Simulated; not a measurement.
Results of Hartree–Fock (PAW) for zinc-blende ZnTe.

Settings: plane-wave cutoff 460 eV, 8×8×8 k mesh, Fermi–Dirac smearing 0.01 eV, scalar-relativistic PAW data made under PBE.

The direct gap at Γ against volume; x = 100 ln(V/32.038 Å³). One gap is withheld.

| V (Å³/atom) | x | gap (eV) |
|---|---|---|
| 30.436 | -5.13 | ? |
| 31.448 | -1.86 | 7.760 |
| 32.038 | 0.00 | 7.639 |
| 32.839 | 2.47 | 7.479 |
| 33.640 | 4.88 | 7.325 |

Problem. Fit a straight line to the rows shown, give the volume deformation potential and predict the withheld gap.

Solution. Means of the 4 rows: x̄ = 1.373, ȳ = 7.5507 eV. Σ(x − x̄)(y − ȳ) = -1.6681 and Σ(x − x̄)² = 25.840, so the slope is -0.0646 eV per unit of x, and dE_g/d ln V = -6.5 eV. At x = -5.13: 7.5507 + (-0.0646) × (-5.13 − (1.373)) = 7.971 eV. The run gives 7.975 eV, 0.004 eV above the line.

Measured, for comparison: band gap 2.43 eV (zero-point renormalisation of 40 meV (experimental, the table's column) added back here, direct; inputs from Miglio et al. (2020), arXiv:2011.12765).

Spin–orbit coupling is not included; with these elements it can move the gap by several tenths of an eV or more.

Note: the cell is over a tenth larger than the published one because the volumes lie around Hartree–Fock's own equilibrium, and Hartree–Fock, lacking correlation, binds too weakly.
